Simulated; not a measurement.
System: chalcopyrite CdSnP₂. Method: PBE-D3(BJ) (PAW).

Settings: plane-wave cutoff 520 eV, 8×8×8 k mesh, Fermi–Dirac smearing 0.01 eV, scalar-relativistic PAW data made under PBE.

Shape and atoms are relaxed at each volume.

The direct gap at Γ against volume; x = 100 ln(V/25.223 Å³). One gap is withheld.

```csv
V (Å³/atom),x,gap (eV)
24.214,-4.08,?
24.719,-2.02,0.508
25.223,0.00,0.417
25.728,1.98,0.329
26.232,3.92,0.242
```

Q: Fit a straight line to the rows shown, give the volume deformation potential and predict the withheld gap.

A: Means of the 4 rows: x̄ = 0.970, ȳ = 0.3740 eV. Σ(x − x̄)(y − ȳ) = -0.8772 and Σ(x − x̄)² = 19.604, so the slope is -0.0447 eV per unit of x, and dE_g/d ln V = -4.5 eV. At x = -4.08: 0.3740 + (-0.0447) × (-4.08 − (0.970)) = 0.600 eV. The run gives 0.602 eV, 0.002 eV above the line.

Measured, for comparison: band gap 1.17 eV (temperature not stated, no zero-point or thermal correction, direct or pseudo-direct at Γ; as tabulated in Ghosh et al. (2024), arXiv:2401.16805).

Spin–orbit coupling is not included.

Note: the relaxation could not lower the start's symmetry, so the cell can be a saddle point above a distorted one; the bulk modulus comes from volumes at which shape and atoms were relaxed.
